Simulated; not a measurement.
# BSiH5 (singlet): one geometry, many settings, part 2 of 2

Gaussian basis; the settings change from run to run. The steps go on from the part before.

## 7. CISD/cc-pVDZ

in.yaml

```yaml
crystal:
  periodic: [false, false, false]
  atoms:
    - {symbol: Si, position_ang: [-0.018261, 0.000000, 0.580059]}
    - {symbol: B, position_ang: [0.127982, -0.000001, -1.510314]}
    - {symbol: H, position_ang: [0.661937, -1.230696, 1.055108]}
    - {symbol: H, position_ang: [0.661938, 1.230696, 1.055107]}
    - {symbol: H, position_ang: [-1.445963, 0.000001, 0.989065]}
    - {symbol: H, position_ang: [-0.370895, -1.096559, -1.531404]}
    - {symbol: H, position_ang: [-0.370894, 1.096559, -1.531405]}
basis:
  gaussian: {orbitals: cc-pVDZ, fitting: {mean_field: def2-universal-jkfit}}
correlation: {active_space: {ras: {orbitals: [12, 0, 45], electrons: 24, max_holes: 2, max_particles: 2}, fixed_orbitals: true}}
scf: {lower_state_search: off}
```

Launch:

```
$ dft run in.yaml --threads 1 --pin off --events-out ev --progress --plain --max-ram 2393MiB
```

What it wrote:

```text
Functional definition: HF
  name "HF"
  cite "Fock, Z. Phys. 61, 126 (1930) doi:10.1007/BF01340294"
  parent pbe
  exchange = exact_x
  correlation = 0
these checks for a lower state are left out or cut short: stability, starts, cluster_reference, orbital_swaps, neighbouring_geometries, increment
293 factors; integrals over basis functions are off by at most 3.4e-1 eV
mean field evaluation 1: about -8608.5172 eV, gradient 1.3e1 eV
mean field evaluation 2: about -8609.4984 eV, gradient 3.9e0 eV
mean field evaluation 4: about -8609.6173 eV, gradient 3.4e-1 eV
mean field evaluation 8: about -8609.6204 eV, gradient 8.9e-7 eV
mean field -8609.62041573 eV, -316.3977144677 hartree, gradient 8.9e-7 eV, S^2 0.000000; 0 other end points of the search recorded, 0 dependent functions left out
reference -8609.62041573 eV, -316.3977144677 hartree; 12, 12 occupied and 45, 45 virtual orbitals, 293 factors
state -8615.83599785 eV, -316.6261328976 hartree
Total energy: -8615.83599785 eV, -316.6261328976 hartree
Checks for a lower state left out: stability, starts, cluster_reference, orbital_swaps, neighbouring_geometries, increment
```

It took 10 s on 1 thread of Arm Neoverse V1, shared host; peak memory 0.27 GiB.

From the report: 214,381 determinants.

## 8. CISD/cc-pVDZ

Changes to in.yaml since step 7:

```diff
@@ -11,4 +11,4 @@
 basis:
-  gaussian: {orbitals: cc-pVDZ, fitting: {mean_field: def2-universal-jkfit}}
-correlation: {active_space: {ras: {orbitals: [12, 0, 45], electrons: 24, max_holes: 2, max_particles: 2}, fixed_orbitals: true}}
-scf: {lower_state_search: off}
+  gaussian: {orbitals: cc-pVDZ}
+hamiltonian: {pseudopotentials: {relativity: scalar}}
+correlation: {active_space: {ras: {orbitals: [6, 0, 45], electrons: 12, max_holes: 2, max_particles: 2}, fixed_orbitals: true}}
```

Launched as before.

What it wrote:

```text
Functional definition: HF
  name "HF"
  cite "Fock, Z. Phys. 61, 126 (1930) doi:10.1007/BF01340294"
  parent pbe
  exchange = exact_x
  correlation = 0
528 factors; integrals over basis functions are off by at most 1.2e-3 eV
mean field evaluation 1: about -8623.4432 eV, gradient 1.3e1 eV
mean field evaluation 2: about -8623.4446 eV, gradient 1.3e1 eV
mean field evaluation 4: about -8624.5373 eV, gradient 8.6e-1 eV
mean field evaluation 8: about -8624.5477 eV, gradient 4.6e-3 eV
mean field -8624.54771173 eV, -316.9462824778 hartree, gradient 2.0e-6 eV, S^2 0.000000; 0 other end points of the search recorded, 0 dependent functions left out
reference -8624.54771173 eV, -316.9462824778 hartree; 12, 12 occupied and 45, 45 virtual orbitals, 528 factors
state -8630.55965269 eV, -317.1672172329 hartree
Total energy: -8630.55965269 eV, -317.1672172329 hartree
Relativity: scalar
```

It took 1.6 s on 1 thread of Arm Neoverse V1, shared host.

From the report: 51,797 determinants.

## 9. BCCD on RHF/6-31++G**

Changes to in.yaml since step 8:

```diff
@@ -11,4 +11,5 @@
 basis:
-  gaussian: {orbitals: cc-pVDZ}
-hamiltonian: {pseudopotentials: {relativity: scalar}}
-correlation: {active_space: {ras: {orbitals: [6, 0, 45], electrons: 12, max_holes: 2, max_particles: 2}, fixed_orbitals: true}}
+  gaussian: {orbitals: "6-31++G**", fitting: {mean_field: def2-universal-jkfit}, point_charges: [{charge: -0.50, position_ang: [5.653, 0.520, -0.447]}]}
+magnetization: {spin_polarized: false}
+correlation: {method: bccd, electrons: outside_noble_gas, diis_vectors: 2}
+accuracy: high
```

Same command.

What it wrote:

```text
Functional definition: HF
  name "HF"
  cite "Fock, Z. Phys. 61, 126 (1930) doi:10.1007/BF01340294"
  parent pbe
  exchange = exact_x
  correlation = 0
293 factors; integrals over basis functions are off by at most 3.4e-1 eV
mean field evaluation 1: about -8608.0961 eV, gradient 1.5e1 eV
mean field evaluation 2: about -8609.2276 eV, gradient 4.2e0 eV
mean field evaluation 4: about -8609.3676 eV, gradient 3.3e-1 eV
mean field evaluation 8: about -8609.3702 eV, gradient 1.7e-8 eV
mean field -8609.37015704 eV, -316.3885176304 hartree, gradient 1.7e-8 eV, S^2 0.000000; 0 other end points of the search recorded, 0 dependent functions left out; unrestricted orbitals would lower it
mean field evaluation 16: about -8609.3616 eV, gradient 1.8e-1 eV
6 core orbitals not correlated: weight in the atoms' cores, before any rotation towards them, 1.000 or more for the frozen orbitals, at most 0.000 for the correlated occupied ones
reference -8609.37015704 eV, -316.3885176304 hartree; 6, 6 occupied and 60, 60 virtual orbitals, 293 factors
second order -5.14318717 eV of doubles, -0.00000000 eV of singles
cycle   1  -5.96383669 eV  change   -8.2e-1 eV  update   6.6e-2
cycle   2  -6.24746302 eV  change   -2.8e-1 eV  update   2.4e-2
cycle   3  -6.26239466 eV  change   -1.5e-2 eV  update   8.1e-3
cycle   4  -6.26203185 eV  change    3.6e-4 eV  update   3.7e-3
cycle   5  -6.26122317 eV  change    8.1e-4 eV  update   2.3e-3
cycle   6  -6.25946229 eV  change    1.8e-3 eV  update   1.3e-3
cycle   7  -6.25803879 eV  change    1.4e-3 eV  update   9.7e-4
cycle   8  -6.25779573 eV  change    2.4e-4 eV  update   6.4e-4
cycle   9  -6.25769298 eV  change    1.0e-4 eV  update   4.1e-4
cycle  10  -6.25776977 eV  change   -7.7e-5 eV  update   2.5e-4
cycle  11  -6.25783182 eV  change   -6.2e-5 eV  update   1.3e-4
cycle  12  -6.25787689 eV  change   -4.5e-5 eV  update   8.0e-5
cycle  13  -6.25786851 eV  change    8.4e-6 eV  update   4.6e-5
cycle  14  -6.25786789 eV  change    6.2e-7 eV  update   3.6e-5
cycle  15  -6.25786181 eV  change    6.1e-6 eV  update   2.9e-5
cycle  16  -6.25785984 eV  change    2.0e-6 eV  update   2.3e-5
cycle  17  -6.25785810 eV  change    1.7e-6 eV  update   1.5e-5
cycle  18  -6.25786073 eV  change   -2.6e-6 eV  update   7.5e-6
cycle  19  -6.25786181 eV  change   -1.1e-6 eV  update   4.1e-6
cycle  20  -6.25786290 eV  change   -1.1e-6 eV  update   2.3e-6
cycle  21  -6.25786335 eV  change   -4.5e-7 eV  update   1.4e-6
cycle  22  -6.25786351 eV  change   -1.7e-7 eV  update   8.6e-7
cycle  23  -6.25786360 eV  change   -8.4e-8 eV  update   7.0e-7
cycle  24  -6.25786362 eV  change   -2.4e-8 eV  update   5.3e-7
cycle  25  -6.25786357 eV  change    5.4e-8 eV  update   3.6e-7
cycle  26  -6.25786349 eV  change    7.6e-8 eV  update   1.8e-7
cycle  27  -6.25786348 eV  change    1.4e-8 eV  update   6.6e-8
cycle  28  -6.25786346 eV  change    1.4e-8 eV  update   3.7e-8
cycle  29  -6.25786345 eV  change    9.1e-9 eV  update   3.0e-8
cycle  30  -6.25786345 eV  change   5.7e-10 eV  update   2.7e-8
cycle  31  -6.25786351 eV  change   -5.3e-8 eV  update   9.3e-8
cycle  32  -6.25786351 eV  change   -7.1e-9 eV  update   3.7e-8
cycle  33  -6.25786351 eV  change  -1.4e-10 eV  update   1.9e-8
cycle  34  -6.25786351 eV  change    4.5e-9 eV  update   9.1e-9
cycle  35  -6.25786351 eV  change    1.1e-9 eV  update   4.8e-9
cycle  36  -6.25786351 eV  change    1.2e-9 eV  update   3.4e-9
cycle  37  -6.25786351 eV  change   3.7e-10 eV  update   2.6e-9
cycle  38  -6.25786351 eV  change   5.4e-11 eV  update   1.8e-9
cycle  39  -6.25786351 eV  change  -4.8e-10 eV  update   1.1e-9
Total energy: -8615.62802054 eV, -316.6184898726 hartree
```

It took 2.6 s on 1 thread of Arm Neoverse V1, shared host.

From the report: correlation -6.2579 eV; largest double amplitude 0.04.

## 10. BCCD on UHF/6-31G*

Changes to in.yaml since step 9:

```diff
@@ -11,5 +11,5 @@
 basis:
-  gaussian: {orbitals: "6-31++G**", fitting: {mean_field: def2-universal-jkfit}, point_charges: [{charge: -0.50, position_ang: [5.653, 0.520, -0.447]}]}
-magnetization: {spin_polarized: false}
-correlation: {method: bccd, electrons: outside_noble_gas, diis_vectors: 2}
+  gaussian: {orbitals: "6-31G*"}
+magnetization: {spin_polarized: true, initial_magnetization: 0}
+correlation: {method: bccd, electrons: outside_noble_gas}
 accuracy: high
```

The command is unchanged.

What it wrote:

```text
Functional definition: HF
  name "HF"
  cite "Fock, Z. Phys. 61, 126 (1930) doi:10.1007/BF01340294"
  parent pbe
  exchange = exact_x
  correlation = 0
1004 factors; integrals over basis functions are off by at most 3.7e-9 eV
mean field evaluation 1: about -8607.9453 eV, gradient 9.5e0 eV
mean field evaluation 2: about -8607.9873 eV, gradient 9.6e0 eV
mean field evaluation 4: about -8609.0444 eV, gradient 7.1e-1 eV
mean field evaluation 8: about -8609.0557 eV, gradient 1.0e-1 eV
mean field evaluation 16: about -8609.0539 eV, gradient 4.6e-1 eV
mean field evaluation 32: about -8609.0590 eV, gradient 1.4e-8 eV
mean field evaluation 64: about -8609.0588 eV, gradient 7.7e-2 eV
mean field evaluation 96: about -8609.0547 eV, gradient 1.6e-1 eV
mean field evaluation 128: about -8608.2885 eV, gradient 6.4e-1 eV
mean field evaluation 160: about -8608.2707 eV, gradient 1.6e-3 eV
mean field evaluation 192: about -8608.2760 eV, gradient 1.4e-1 eV
mean field -8609.05896734 eV, -316.3770816200 hartree, gradient 5.5e-8 eV, S^2 0.080609; 8 other end points of the search recorded, 0 dependent functions left out
determinant -8609.05896734 eV, -316.3770816200 hartree, with singles and doubles -8614.36295671 eV, -316.5719996343 hartree
determinant -8608.27073391 eV, -316.3481145757 hartree, with singles and doubles -8613.18400765 eV, -316.5286740554 hartree
6 core orbitals not correlated: weight in the atoms' cores, before any rotation towards them, 1.000 or more for the frozen orbitals, at most 0.000 for the correlated occupied ones
reference -8609.05896734 eV, -316.3770816200 hartree; 6, 6 occupied and 32, 32 virtual orbitals, 1004 factors
second order -4.21048439 eV of doubles, -0.00000000 eV of singles
cycle   1  -5.30908986 eV  change   -5.1e-3 eV  update   9.3e-3
cycle   2  -5.30698813 eV  change    2.1e-3 eV  update   7.0e-3
cycle   3  -5.30994834 eV  change   -3.0e-3 eV  update   6.3e-3
cycle   4  -5.31592790 eV  change   -6.0e-3 eV  update   4.9e-3
cycle   5  -5.31780377 eV  change   -1.9e-3 eV  update   2.8e-3
cycle   6  -5.31324810 eV  change    4.6e-3 eV  update   1.2e-3
cycle   7  -5.31371220 eV  change   -4.6e-4 eV  update   5.4e-4
cycle   8  -5.31366796 eV  change    4.4e-5 eV  update   3.9e-4
cycle   9  -5.31357024 eV  change    9.8e-5 eV  update   2.4e-4
cycle  10  -5.31351316 eV  change    5.7e-5 eV  update   1.4e-4
cycle  11  -5.31360416 eV  change   -9.1e-5 eV  update   7.1e-5
cycle  12  -5.31363819 eV  change   -3.4e-5 eV  update   3.0e-5
cycle  13  -5.31364237 eV  change   -4.2e-6 eV  update   1.2e-5
cycle  14  -5.31363937 eV  change    3.0e-6 eV  update   4.3e-6
cycle  15  -5.31363804 eV  change    1.3e-6 eV  update   1.6e-6
cycle  16  -5.31363802 eV  change    1.6e-8 eV  update   6.9e-7
cycle  17  -5.31363825 eV  change   -2.3e-7 eV  update   4.7e-7
cycle  18  -5.31363853 eV  change   -2.8e-7 eV  update   3.6e-7
cycle  19  -5.31363867 eV  change   -1.3e-7 eV  update   2.9e-7
cycle  20  -5.31363864 eV  change    3.0e-8 eV  update   2.3e-7
cycle  21  -5.31363859 eV  change    4.3e-8 eV  update   1.4e-7
cycle  22  -5.31363847 eV  change    1.2e-7 eV  update   8.3e-8
cycle  23  -5.31363853 eV  change   -6.2e-8 eV  update   6.7e-8
cycle  24  -5.31363852 eV  change    1.4e-8 eV  update   4.4e-8
cycle  25  -5.31363851 eV  change    6.5e-9 eV  update   5.5e-8
cycle  26  -5.31363841 eV  change    9.9e-8 eV  update   8.2e-8
cycle  27  -5.31363839 eV  change    2.5e-8 eV  update   3.6e-8
cycle  28  -5.31363838 eV  change    9.5e-9 eV  update   2.6e-8
cycle  29  -5.31363838 eV  change   -1.2e-9 eV  update   2.2e-8
cycle  30  -5.31363838 eV  change   -2.5e-9 eV  update   1.7e-8
cycle  31  -5.31363839 eV  change   -1.8e-9 eV  update   1.2e-8
cycle  32  -5.31363839 eV  change   -1.9e-9 eV  update   7.1e-9
cycle  33  -5.31363839 eV  change   5.1e-10 eV  update   2.5e-9
cycle  34  -5.31363839 eV  change   2.0e-10 eV  update   1.6e-9
cycle  35  -5.31363839 eV  change  -1.2e-10 eV  update  4.4e-10
Total energy: -8614.37260573 eV, -316.5723542290 hartree
```

Run time: 6.5 s. Hardware: 1 thread of Arm Neoverse V1, shared host.

From the report: ⟨S²⟩ of the determinant 0.081 (pure singlet: 0.00); correlation -5.3136 eV; largest double amplitude 0.05.

## 11. All runs side by side

| level | correlated | functions | energy (eV) | time |
| --- | --- | --- | --- | --- |
| CCSD(T) on RHF/cc-pVDZ | outside noble gas | 57 | -8616.3601 | 2.3 s |
| CCSD/def2-mTZVP (on r2SCAN orbitals) | outside noble gas | 56 | -8614.9303 | 3 s |
| MP2 on UHF/cc-pVDZ | valence | 57 | -8614.8827 | 1.4 s |
| CISD/cc-pVDZ | valence | 57 | -8615.6258 | 1.3 s |
| BCCD on UHF/cc-pVDZ | outside noble gas | 57 | -8616.1973 | 4.9 s |
| CISD/cc-pVDZ | all | 57 | -8615.8360 | 10 s |
| CISD/cc-pVDZ (relativity set) | valence | 57 | -8630.5597 | 1.6 s |
| BCCD on RHF/6-31++G** (beside a point charge) | outside noble gas | 72 | -8615.6280 | 2.6 s |
| BCCD on UHF/6-31G* | outside noble gas | 44 | -8614.3726 | 6.5 s |

## 12. What came out

What follows sums up all 2 parts.

| quantity | value |
| --- | --- |
| runs | 9 |
| quickest | CISD/cc-pVDZ, 1.3 s |
| slowest | CISD/cc-pVDZ, 10 s |

**Reading.** Total energies in different bases, with other cores or another treatment of relativity can't be set against each other. 
